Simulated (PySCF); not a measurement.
# Nitrosyl fluoride (NOF): electronic excitations and core binding energies

Wanted: the electronic excitations and core binding energies of Nitrosyl fluoride (NOF) (`O=NF`), by calculation.

The runs use PySCF 2.14.0, with density-fitted response routines of our own; the level of theory stands in each step. All values are computed, except where a source is named. Atoms are numbered from 0 throughout.

## 1. Starting geometry

3 atoms, charge 0, multiplicity 1; geometry from: GFN2-xTB.

Bonds of the start (Å): O0–N1 1.14, N1–F2 1.49.

## 2. Excited states and response: wB97X-D/def2-SVPD

The job: settings as JSON, then the geometry in Å.

```
{"job": {"kind": "uv", "xc": "wB97X-D", "basis": "def2-SVPD", "nstates": 8, "ntriplets": 3}, "charge": 0, "multiplicity": 1}
O     -1.004431    -0.284743    -0.002999
N     -0.157915     0.477061    -0.011484
F      1.173827    -0.194855     0.001930
```

Method: TDDFT wB97X-D/def2-SVPD, vertical, gas phase, core orbitals frozen in the response.

Command:

```
$ OMP_NUM_THREADS=1 python probes_run.py task.json out
```

This one command runs all jobs of the session in turn.

**Question.** This job is followed by: delta-SCF UKS SCAN, pcX-2 on the ionised atom, pcseg-1 elsewhere, spin-free X2C. What will the session give for the following? lowest singlet (wB97X-D/def2-SVPD); brightest single state of those computed; lowest triplet; O1s binding energies, SCAN/pcX-2; F1s binding energies, SCAN/pcX-2.

As calculated:

```
                                quantity                        value
      lowest singlet (wB97X-D/def2-SVPD)  3.96 eV (313 nm), f = 0.002
brightest single state of those computed  state 7, 9.55 eV, f = 0.280
                          lowest triplet                      2.89 eV
        O1s binding energies, SCAN/pcX-2                 O0 543.35 eV
        F1s binding energies, SCAN/pcX-2                 F2 692.24 eV
```

The lowest singlet, at 3.96 eV, is HOMO→LUMO 0.99 and is weak; of the 8 states computed, the strongest absorption comes from state 7 at 9.55 eV. The lowest triplet lies 1.06 eV below the lowest singlet (triplets in Tamm-Dancoff, singlets in full TDDFT). The dipole moment, 1.44 D, compares with 1.81 D measured.

**Sources of the measured values.**

NIST CCCBDB Release 22 (SRD 101), experimental dipoles reports, for the gas: dipole moment 1.81 D.

Timing: of two timed runs behind this (inputs of 3 atoms), the shorter took 3.4 s of wall time and the longer 5 s, on one thread (processor not recorded). For example: TDDFT wB97X-D/def2-SVPD, 3.4 s.
